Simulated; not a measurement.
In r²SCAN (plane waves, PAW), CuCl in the zinc blende structure (F-43m) relaxes to a = 5.357 Å. Cu has 4 nearest neighbours from 2.32 Å (tetrahedral); Cl has 4 nearest neighbours from 2.32 Å (tetrahedral). Its formation energy from the elements is -0.50 eV/atom, with no fitted shifts.

The Kohn–Sham gap is 0.96 eV (direct). The valence maximum lies at Γ and the conduction minimum at Γ. HSE06 on the same cell gives 2.40 eV. The electron mass is 0.27 mₑ (isotropic).

The bulk modulus is 56.9 GPa. The relaxed-ion elastic constants in GPa are C11 = 64.0, C12 = 53.3, C44 = 13.3. The elastic constants imply a Debye temperature near 185 K. Perturbation theory gives ε∞ = 4.50. Letting the ions move raises it to ε0 = 6.99. Born charges are Cu +1.03, Cl -1.03 e. The phonon dispersion is stable (no imaginary branch). Without the LO–TO term the highest mode at Γ lies at 155 cm⁻¹. Bader charges are Cu +0.64, Cl -0.64 e.

Measured, for comparison: gap (eV) 3.39 [0 K or low temperature; 2 K; as given in arXiv:1206.3780] against 0.96; HSE06 2.40; a (Å) 5.409 [0 K or low temperature; extrapolated to low temperature; as given in arXiv:1206.3780] against 5.357; B₀ (GPa) 38.1 [temperature not stated; as given in Abhijith M. Gopakumar, M. K. Gupta, R. Mittal et al., Physical Chemistry Chemical Physics (2017), arXiv:1612.07068] against 56.9. The calculation is for a static lattice.

The r²SCAN relaxation kept the symmetry of its start. The run is not spin-polarised. The references are the lowest solids computed at this level, not always the standard phases (solids in place of the gases).

Potentials: the earlier of the program's two PAW sets. The files were generated under PBE; for other functionals the program regenerates the frozen cores, and for LDA and PBEsol the local potential too.
